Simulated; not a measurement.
# C₂H (doublet): trial inputs and their diagnosis at distance C1–H3 = 0.852 Å

4 inputs are run for C₂H (doublet) as typed; the log has to tell whether the result can be used and what must change.

Program: an electronic-structure code, Gaussian basis. Level of theory: the settings change from run to run. These are calculated values, not measurements.

### Step 1. The geometry

The geometry derives from a PBE0/def2-TZVP stationary point (not a proven minimum). One bond is set to the value named and the two fragments are kept rigid.

3 atoms, charge 0, spin multiplicity 2.

Atoms are counted from 1 here; the program's logs count them from 0.

Bond lengths: C1–C2 1.200 Å, C1–H3 0.852 Å. Angles: C2–C1–H3 180.0°.

### Step 2. Attempt 1

File in.yaml:

```yaml
crystal:
  periodic: [false, false, false]
  atoms:
    - {symbol: C, position_ang: [0.000000, 0.000000, 0.116072]}
    - {symbol: C, position_ang: [0.000000, 0.000000, -1.084144]}
    - {symbol: H, position_ang: [0.000000, 0.000000, 0.968072]}
basis:
  gaussian: {orbitals: 6-31G}
magnetization: {spin_polarized: false, initial_magnetization: 1}
correlation: {method: fic_mrcisd_q, electrons: outside_noble_gas, active_space: {window: {electrons: 2, orbitals: 200}}}
```

Command:

```bash
dft run in.yaml --threads 1 --pin off --events-out ev --progress --plain --max-ram 2393MiB
```

The program printed:

```text
Functional definition: HF
  name "HF"
  cite "Fock, Z. Phys. 61, 126 (1930) doi:10.1007/BF01340294"
  parent pbe
  exchange = exact_x
  correlation = 0
286 factors; integrals over basis functions are off by at most 2.2e-4 eV
mean field evaluation 1: about -2068.0556 eV, gradient 1.8e1 eV
mean field evaluation 2: about -2068.0666 eV, gradient 1.8e1 eV
mean field evaluation 4: about -2069.5854 eV, gradient 3.0e0 eV
mean field evaluation 8: about -2069.6376 eV, gradient 2.7e-2 eV
mean field evaluation 16: about -2069.1676 eV, gradient 5.7e-2 eV
mean field evaluation 32: about -2069.1699 eV, gradient 3.0e-3 eV
mean field -2069.63764375 eV, -76.0577805571 hartree, gradient 2.0e-6 eV, S^2 0.750000; 6 other end points of the search recorded, 0 dependent functions left out
reference -2069.63764375 eV, -76.0577805571 hartree; 7, 6 occupied and 13, 14 virtual orbitals, 286 factors
Error: 2 electrons in 200 orbitals form no window around the highest filled level of the reference
```

Wall time 0.12 s (1 thread of Arm Neoverse V2, shared host).

What is wrong: The run stopped with an error. The active window can't be built from these electrons and orbitals. Fix: choose counts that fit the spin, the electrons and the basis.

### Step 3. Attempt 2

File in.yaml:

```yaml
crystal:
  periodic: [false, false, false]
  atoms:
    - {symbol: C, position_ang: [0.000000, 0.000000, 0.116072]}
    - {symbol: C, position_ang: [0.000000, 0.000000, -1.084144]}
    - {symbol: H, position_ang: [0.000000, 0.000000, 0.968072]}
basis:
  gaussian: {orbitals: def2-SVPD, fitting: {mean_field: def2-universal-jkfit}}
magnetization: {spin_polarized: false, initial_magnetization: 1}
correlation: {active_space: {ras: {orbitals: [4, 1, 41], electrons: 29, max_holes: 2, max_particles: 2}, fixed_orbitals: true}}
output: {forces: true}
```

Same command.

The program printed:

```text
Functional definition: HF
  name "HF"
  cite "Fock, Z. Phys. 61, 126 (1930) doi:10.1007/BF01340294"
  parent pbe
  exchange = exact_x
  correlation = 0
168 factors; integrals over basis functions are off by at most 2.0e-1 eV
mean field evaluation 1: about -2066.8961 eV, gradient 2.0e1 eV
mean field evaluation 2: about -2068.2013 eV, gradient 1.3e1 eV
mean field evaluation 4: about -2068.7096 eV, gradient 9.2e-1 eV
mean field evaluation 8: about -2066.4949 eV, gradient 2.5e1 eV
mean field evaluation 16: about -2067.6773 eV, gradient 1.0e1 eV
mean field -2068.71282153 eV, -76.0237939674 hartree, gradient 2.5e-6 eV, S^2 0.750000; 6 other end points of the search recorded, 0 dependent functions left out
reference -2068.71282153 eV, -76.0237939674 hartree; 7, 6 occupied and 41, 42 virtual orbitals, 168 factors
Error: 29 electrons in 46 orbitals form no window around the highest filled level of the reference
```

It took 0.15 s on 1 thread of Arm Neoverse V2, shared host.

**Diagnosis.** The run stopped with an error. The electron count of the restricted space is wrong. To mend it, count the correlated electrons again.

### Step 4. Attempt 3

File in.yaml:

```yaml
crystal:
  periodic: [false, false, false]
  atoms:
    - {symbol: C, position_ang: [0.000000, 0.000000, 0.116072]}
    - {symbol: C, position_ang: [0.000000, 0.000000, -1.084144]}
    - {symbol: H, position_ang: [0.000000, 0.000000, 0.968072]}
basis:
  gaussian: {orbitals: "6-31++G**"}
magnetization: {spin_polarized: false, initial_magnetization: 1}
correlation: {method: bccd, electrons: all}
accuracy: high
scf: {lower_state_search: full}
symmetry: c1
```

The command is unchanged.

The program printed:

```text
Error: YAML parse error: error: line 13 column 1: unknown field `symmetry`, expected one of crystal, accuracy, basis, kpoints, hamiltonian, magnetization, projection, total_charge, correlation, batch, efield, external_charges, scf, relax, neb, saddle, md, ramp, phonons, dielectric, real_time, elastic, magnetic_configurations, gw, evaluate, workflow, output, checkpoint, execution
  --> <input>:13:1
   |
11 | accuracy: high
12 | scf: {lower_state_search: full}
13 | symmetry: c1
   | ^ unknown field `symmetry`, expected one of crystal, accuracy, basis, kpoints, hamiltonian, magnetization, projection, total_charge, correlation, batch, efield, external_charges, scf, relax, neb, saddle, md, ramp, phonons, dielectric, real_time, elastic, magnetic_configurations, gw, evaluate, workflow, output, checkpoint, execution
```

Wall time 0.03 s (1 thread of Arm Neoverse V2, shared host).

**Diagnosis.** The run was refused. The input holds a key that the program doesn't read here. Fix: remove it or spell it as the reference does.

### Step 5. Attempt 4

File in.yaml:

```yaml
crystal:
  periodic: [false, false, false]
  atoms:
    - {symbol: C, position_ang: [0.000000, 0.000000, 0.219341]}
    - {symbol: C, position_ang: [0.000000, 0.000000, -2.048707]}
    - {symbol: H, position_ang: [0.000000, 0.000000, 1.829366]}
basis:
  gaussian: {orbitals: 6-31G}
magnetization: {spin_polarized: true, initial_magnetization: 1}
hamiltonian: {xc: hf}
output: {orbitals: {seedname: orbitals}}
```

Same command.

The program printed, shortened:

```text
Functional definition: HF
  name "HF"
  cite "Fock, Z. Phys. 61, 126 (1930) doi:10.1007/BF01340294"
  parent pbe
[...]
286 factors; integrals over basis functions are off by at most 3.1e-4 eV
[...]
mean field -2064.94877888 eV, -75.8854679512 hartree, gradient 1.7e-6 eV, S^2 2.555487; 8 other end points of the search recorded, 0 dependent functions left out
reference -2064.94877888 eV, -75.8854679512 hartree; 7, 6 occupied and 13, 14 virtual orbitals, 286 factors
Total energy: -2064.94877888 eV, -75.8854679512 hartree
```

It took 0.27 s on 1 thread of Arm Neoverse V2, shared host.

What is wrong: The run converged, which proves nothing about the input. The coordinates are scaled by the bohr-ångström factor. The shortest distance is 1.61 Å, against 0.85 Å in the geometry of step 1. Its energy belongs to another geometry. To mend it, restore the coordinates in ångström.

### Step 6. Summary

| attempt | level | ended | cause | time |
| --- | --- | --- | --- | --- |
| 1 | MRCISD+Q(2,200)/6-31G | stopped by an error | the active window can't be built from these electrons and orbitals | 0.12 s |
| 2 | CISD/def2-SVPD | stopped by an error | the electron count of the restricted space is wrong | 0.15 s |
| 3 | BCCD on ROHF/6-31++G** | refused | the input holds a key that the program doesn't read here | 0.03 s |
| 4 | HF/6-31G | converged | the coordinates are scaled by the bohr-ångström factor | 0.27 s |

2 stopped by an error, 1 refused, 1 converged. The input that converges on a wrong geometry or spin is the dangerous one: no error points at it, so geometry and ⟨S²⟩ have to be checked.
